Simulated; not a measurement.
## Property card for SbTeI

SbTeI:
```yaml
crystal:
  lattice:
    - [7.43521, 2.15153, 0.00000]
    - [-7.43521, 2.15153, 0.00000]
    - [-6.39114, 0.00000, 7.45207]
  atoms:
    - { symbol: Sb, position: [0.13018, 0.86982, 0.50318] }
    - { symbol: Sb, position: [0.86982, 0.13018, 0.49682] }
    - { symbol: Te, position: [0.18691, 0.81309, 0.27506] }
    - { symbol: Te, position: [0.81309, 0.18691, 0.72494] }
    - { symbol: I, position: [0.43003, 0.56997, 0.22455] }
    - { symbol: I, position: [0.56997, 0.43003, 0.77545] }
```

Space group C2/m (No. 12); conventional cell a = 14.870 Å, b = 4.303 Å, c = 9.817 Å, α = 90.00°, β = 130.62°, γ = 90.00°.

Method: PBE (plane waves, PAW). Geometry: relaxed at this level of theory. Other levels are named where they apply.

Cell and energy:

```yaml
volume_per_atom: 39.74 Å³
density: 5.24 g/cm³
Formation energy from the elements (no fitted shifts): -0.24 eV/atom
```

Electronic structure:

```yaml
band_gap: 0.89 eV (indirect)
valence_band_maximum: on the Γ–C line, 22 % of the way from Γ (k = -0.062, -0.062, 0.000 in fractions of the reciprocal vectors)
conduction_band_minimum: off the standard path, at k = (0.497, -0.497, 0.422) in fractions of the reciprocal vectors
smallest_direct_gap_on_the_standard_path: 1.09 eV
electron_effective_mass: 0.17, 0.21, 3.7 mₑ (principal values)
hole_effective_mass: 0.80, 0.80, 1.8 mₑ (principal values)
```

Measured values beside these (the calculation is for a static lattice, so differences also hold thermal and zero-point effects unless the basis says static lattice):

| quantity | measured | PBE | basis and source |
|---|---|---|---|
| gap (eV) | 1.28 | 0.89 (no spin–orbit coupling) | optical gap; temperature not stated; phase assumed; as given in Zhao Ran, Xinjiang Wang, Yuwei Li et al., npj Computational Materials (2018), arXiv:1808.07618 |

The workflow started from a Materials Project entry (that database holds measured and hypothetical structures alike); the Crystallography Open Database files this formula in space group No. 12, but the cells were not matched. Its standing as an ambient phase is unchecked. Symmetry was held in the PBE relaxation; its stability against distortions is not shown here. A crystal of weakly bound chains computed without a dispersion correction: the cell and the soft elastic constants depend strongly on that. The references are the lowest solids computed at this level, not always the standard phases. Scalar-relativistic: spin–orbit coupling is off unless named, which matters more the heavier the elements.

Potentials: the later of the program's two PAW sets.
